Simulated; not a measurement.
**CHN2 (quartet): correlated methods under varied settings at a displaced geometry (v2)**

Aim: run CHN2 (quartet) at one geometry under a spread of methods and options, and see what each costs and gives.

The runs use an electronic-structure code, Gaussian basis; the settings change from run to run.

28 further runs of the same task are left out: 6 for a known fault of the program, 9 that didn't finish, 13 set aside as unsound or not needed.

## (1) What is computed

The geometry is a PBE0/def2-TZVP stationary point (not a proven minimum) with its atoms shifted at random (size 0.100 Å).

4 atoms, charge 0, spin multiplicity 4.

Atoms are counted from 1 here; the program's logs count them from 0.

Bond lengths: C1–N2 1.324 Å, N2–N3 1.344 Å, N2–H4 0.958 Å. Angles: C1–N2–N3 126.5°, C1–N2–H4 117.4°, N3–N2–H4 112.2°.

## (2) CCSD on ROHF/6-31G

in.yaml reads:

```yaml
crystal:
  periodic: [false, false, false]
  atoms:
    - {symbol: C, position_ang: [0.086534, -0.244772, 1.242618]}
    - {symbol: N, position_ang: [-0.078340, 0.349676, 0.070661]}
    - {symbol: N, position_ang: [-0.001720, -0.232861, -1.138306]}
    - {symbol: H, position_ang: [0.081389, 1.293409, 0.029232]}
basis:
  gaussian: {orbitals: 6-31G}
magnetization: {spin_polarized: false, initial_magnetization: 3}
correlation: {method: ccsd, electrons: outside_noble_gas}
```

Launch:

```bash
$ dft run in.yaml --threads 1 --pin off --events-out ev --progress --plain --max-ram 2393MiB
```

Standard output, shortened:

```text
Functional definition: HF
  name "HF"
  cite "Fock, Z. Phys. 61, 126 (1930) doi:10.1007/BF01340294"
  parent pbe
[...]
426 factors; integrals over basis functions are off by at most 2.5e-4 eV
[...]
mean field -4002.60932204 eV, -147.0931795189 hartree, gradient 1.8e-6 eV, S^2 3.750000; 2 other end points of the search recorded, 0 dependent functions left out
[...]
determinant -4002.60932204 eV, -147.0931795189 hartree, with singles and doubles -4009.37529256 eV, -147.3418243495 hartree
determinant -4000.51723013 eV, -147.0162965592 hartree, with singles and doubles -4006.95564276 eV, -147.2529038593 hartree
3 core orbitals not correlated: weight in the atoms' cores, before any rotation towards them, 1.000 or more for the frozen orbitals, at most 0.000 for the correlated occupied ones
reference -4002.60932204 eV, -147.0931795189 hartree; 9, 6 occupied and 17, 20 virtual orbitals, 426 factors
second order -5.76909875 eV of doubles, -0.15249675 eV of singles
cycle   1  -6.76680838 eV  change   -8.4e-4 eV  update   2.9e-3
[...]
cycle  10  -6.77121813 eV  change   -8.4e-6 eV  update   1.3e-5
Total energy: -4009.38054017 eV, -147.3420171954 hartree
```

Run time: 6 s. Hardware: 1 thread of AMD EPYC, shared host.

From the report: correlation -6.7712 eV; T1 0.036; largest double amplitude 0.06.

## (3) CCSD(T)/6-31G*

Changes to in.yaml since step 2:

```diff
@@ -8,4 +8,5 @@
 basis:
-  gaussian: {orbitals: 6-31G}
-magnetization: {spin_polarized: false, initial_magnetization: 3}
-correlation: {method: ccsd, electrons: outside_noble_gas}
+  gaussian: {orbitals: "6-31G*"}
+magnetization: {spin_polarized: true, initial_magnetization: 3}
+hamiltonian: {xc: {name: PBE0}}
+correlation: {method: ccsd_t, electrons: outside_noble_gas}
```

The command is unchanged.

Standard output, shortened:

```text
Functional definition: PBE0
  name "PBE0"
  cite "Adamo & Barone, J. Chem. Phys. 110, 6158 (1999) doi:10.1063/1.478522"
  cite "Perdew, Burke & Ernzerhof, Phys. Rev. Lett. 77, 3865 (1996) doi:10.1103/PhysRevLett.77.3865"
  parent pbe
[...]
450 factors; integrals over basis functions are off by at most 1.2e-3 eV
[...]
mean field -4021.22147590 eV, -147.7771635576 hartree, gradient 7.1e-6 eV, S^2 3.773296; 0 other end points of the search recorded, 0 dependent functions left out
3 core orbitals not correlated: weight in the atoms' cores, before any rotation towards them, 1.000 or more for the frozen orbitals, at most 0.000 for the correlated occupied ones
reference -4003.98871595 eV, -147.1438713100 hartree; 9, 6 occupied and 35, 38 virtual orbitals, 450 factors
second order -10.02447917 eV of doubles, -0.32599958 eV of singles
cycle   1  -10.34432358 eV  change    6.9e-3 eV  update   8.8e-2
[...]
cycle  12  -10.76543575 eV  change    9.1e-6 eV  update   1.6e-5
perturbative correction -0.37964777 eV, -0.0139517983 hartree
Total energy: -4015.13379947 eV, -147.5534455752 hartree
```

Run time: 9 s. Hardware: 1 thread of AMD EPYC, shared host.

From the report: ⟨S²⟩ of the determinant 3.773 (pure quartet: 3.75); correlation -11.1451 eV; T1 0.010; largest double amplitude 0.05. The orbitals are Kohn-Sham ones, so correlation energy and T1 don't compare with those on Hartree-Fock orbitals.

## (4) CCSD(T) on ROHF/6-31G

Changes to in.yaml since step 3:

```diff
@@ -8,5 +8,5 @@
 basis:
-  gaussian: {orbitals: "6-31G*"}
-magnetization: {spin_polarized: true, initial_magnetization: 3}
-hamiltonian: {xc: {name: PBE0}}
-correlation: {method: ccsd_t, electrons: outside_noble_gas}
+  gaussian: {orbitals: 6-31G}
+magnetization: {spin_polarized: false, initial_magnetization: 3}
+correlation: {method: ccsd_t, electrons: valence}
+accuracy: high
```

Same command.

Standard output, shortened:

```text
Functional definition: HF
  name "HF"
  cite "Fock, Z. Phys. 61, 126 (1930) doi:10.1007/BF01340294"
  parent pbe
[...]
738 factors; integrals over basis functions are off by at most 4.0e-9 eV
[...]
mean field -4002.60954012 eV, -147.0931875331 hartree, gradient 3.2e-8 eV, S^2 3.750000; 2 other end points of the search recorded, 0 dependent functions left out
[...]
determinant -4002.60954012 eV, -147.0931875331 hartree, with singles and doubles -4009.37551178 eV, -147.3418324055 hartree
determinant -4000.51745512 eV, -147.0163048275 hartree, with singles and doubles -4006.95588851 eV, -147.2529128904 hartree
3 core orbitals not correlated: weight in the atoms' cores, before any rotation towards them, 1.000 or more for the frozen orbitals, at most 0.000 for the correlated occupied ones
reference -4002.60954012 eV, -147.0931875331 hartree; 9, 6 occupied and 17, 20 virtual orbitals, 738 factors
second order -5.76914610 eV of doubles, -0.15249549 eV of singles
cycle   1  -6.76680946 eV  change   -8.4e-4 eV  update   2.9e-3
[...]
cycle  26  -6.77122014 eV  change   -1.2e-9 eV  update   1.5e-9
perturbative correction -0.19949511 eV, -0.0073313099 hartree
Total energy: -4009.58025536 eV, -147.3493565935 hartree
```

Wall time 8.5 s (1 thread of AMD EPYC, shared host).

From the report: correlation -6.9707 eV; T1 0.036; largest double amplitude 0.06.

## (5) MRCISD+Q(9,7)/STO-3G

Changes to in.yaml since step 4:

```diff
@@ -8,5 +8,4 @@
 basis:
-  gaussian: {orbitals: 6-31G}
+  gaussian: {orbitals: STO-3G}
 magnetization: {spin_polarized: false, initial_magnetization: 3}
-correlation: {method: ccsd_t, electrons: valence}
-accuracy: high
+correlation: {method: fic_mrcisd_q, electrons: valence, active_space: {window: {electrons: 9, orbitals: 7}, states: [{multiplicity: 4, weights: [0.5, 1]}, {multiplicity: 6, weights: [1]}], root: 0}}
```

The command is unchanged.

Standard output, shortened:

```text
Functional definition: HF
  name "HF"
  cite "Fock, Z. Phys. 61, 126 (1930) doi:10.1007/BF01340294"
  parent pbe
[...]
274 factors; integrals over basis functions are off by at most 2.4e-8 eV
[...]
mean field -3953.29971817 eV, -145.2810849999 hartree, gradient 2.5e-6 eV, S^2 3.750000; 0 other end points of the search recorded, 0 dependent functions left out
reference -3953.29971817 eV, -145.2810849999 hartree; 12, 9 occupied and 4, 7 virtual orbitals, 274 factors
state -3953.88570309 eV, -145.3026195486 hartree
state -3951.73344636 eV, -145.2235255725 hartree
contracted CI cycle   1: correlation 0.00000000 eV, 0.0000000000 hartree, residual 1.24e1 eV
contracted CI cycle   2: correlation -2.47539224 eV, -0.0909689870 hartree, residual 2.57e0 eV
contracted CI cycle   3: correlation -2.60472167 eV, -0.0957217558 hartree, residual 5.97e-1 eV
[...]
state -3951.73344636 eV, -145.2235255725 hartree; corrected -3954.12775395 eV, -145.3115147537 hartree
state -3951.10688203 eV, -145.2004997581 hartree
contracted CI cycle   1: correlation 0.00000000 eV, 0.0000000000 hartree, residual 1.14e1 eV
contracted CI cycle   2: correlation -2.15745209 eV, -0.0792849020 hartree, residual 2.33e0 eV
contracted CI cycle   3: correlation -2.26237411 eV, -0.0831407150 hartree, residual 4.89e-1 eV
contracted CI cycle   4: correlation -2.26728802 eV, -0.0833212979 hartree, residual 1.29e-1 eV
contracted CI cycle   5: correlation -2.26769014 eV, -0.0833360754 hartree, residual 4.41e-2 eV
contracted CI cycle   6: correlation -2.26773939 eV, -0.0833378854 hartree, residual 1.43e-2 eV
contracted CI cycle   7: correlation -2.26774450 eV, -0.0833380731 hartree, residual 5.36e-3 eV
contracted CI cycle   8: correlation -2.26774513 eV, -0.0833380962 hartree, residual 1.68e-3 eV
state -3951.10688203 eV, -145.2004997581 hartree; corrected -3953.47713057 eV, -145.2876047854 hartree
Total energy: -3956.63547518 eV, -145.4036718090 hartree
```

It took 8 s on 1 thread of AMD EPYC, shared host.

From the report: 245 determinants; active occupations (of the averaged states) 2.00, 2.00, 1.57, 1.00, 1.00, 0.81, 0.63.

## (6) MP2 on ROHF/cc-pVDZ

in.yaml reads:

```yaml
crystal:
  periodic: [false, false, false]
  atoms:
    - {symbol: C, position_ang: [0.086534, -0.244772, 1.242618]}
    - {symbol: N, position_ang: [-0.078340, 0.349676, 0.070661]}
    - {symbol: N, position_ang: [-0.001720, -0.232861, -1.138306]}
    - {symbol: H, position_ang: [0.081389, 1.293409, 0.029232]}
basis:
  gaussian: {orbitals: cc-pVDZ}
magnetization: {spin_polarized: false, initial_magnetization: 3}
correlation: {method: mp2, electrons: all}
output: {forces: true}
```

Launched as before.

Standard output, shortened:

```text
Functional definition: HF
  name "HF"
  cite "Fock, Z. Phys. 61, 126 (1930) doi:10.1007/BF01340294"
  parent pbe
[...]
450 factors; integrals over basis functions are off by at most 1.2e-3 eV
[...]
mean field -4004.60387619 eV, -147.1664780320 hartree, gradient 2.7e-6 eV, S^2 3.750000; 0 other end points of the search recorded, 0 dependent functions left out
[...]
reference -4004.60387619 eV, -147.1664780320 hartree; 12, 9 occupied and 35, 38 virtual orbitals, 450 factors
second order -9.67501816 eV of doubles, -0.23999743 eV of singles
[...]
Total energy: -4014.51889178 eV, -147.5308481342 hartree
Atom 0 at     0.086534    -0.244772     1.242618 Å, force    -0.314741    -0.243789     0.333673 eV/Å
Atom 1 at    -0.078340     0.349676     0.070661 Å, force     0.362066    -3.358698     0.668368 eV/Å
Atom 2 at    -0.001720    -0.232861    -1.138306 Å, force    -0.277821    -0.375855    -0.752081 eV/Å
Atom 3 at     0.081389     1.293409     0.029232 Å, force     0.230496     3.978342    -0.249961 eV/Å
Dipole moment:    -0.000386     0.496496    -0.279679 e Å
```

Run time: 3.9 s. Hardware: 1 thread of AMD EPYC, shared host.

## (7) All runs side by side

| level | correlated | functions | energy (eV) | time |
| --- | --- | --- | --- | --- |
| CCSD on ROHF/6-31G | outside noble gas | 29 | -4009.3805 | 6 s |
| CCSD(T)/6-31G* (on PBE0 orbitals) | outside noble gas | 47 | -4015.1338 | 9 s |
| CCSD(T) on ROHF/6-31G | valence | 29 | -4009.5803 | 8.5 s |
| MRCISD+Q(9,7)/STO-3G (lowest root of an average) | valence | 16 | -3956.6355 | 8 s |
| MP2 on ROHF/cc-pVDZ | all | 47 | -4014.5189 | 3.9 s |

## (8) Outcome

| quantity | value |
| --- | --- |
| runs | 5 |
| quickest | MP2 on ROHF/cc-pVDZ, 3.9 s |
| slowest | CCSD(T)/6-31G* (on PBE0 orbitals), 9 s |

In words: Total energies in different bases, with other cores or another treatment of relativity can't be set against each other. CCSD(T)/6-31G* (on PBE0 orbitals) took 2 times as long as MP2 on ROHF/cc-pVDZ; the jobs differ in more than the method.
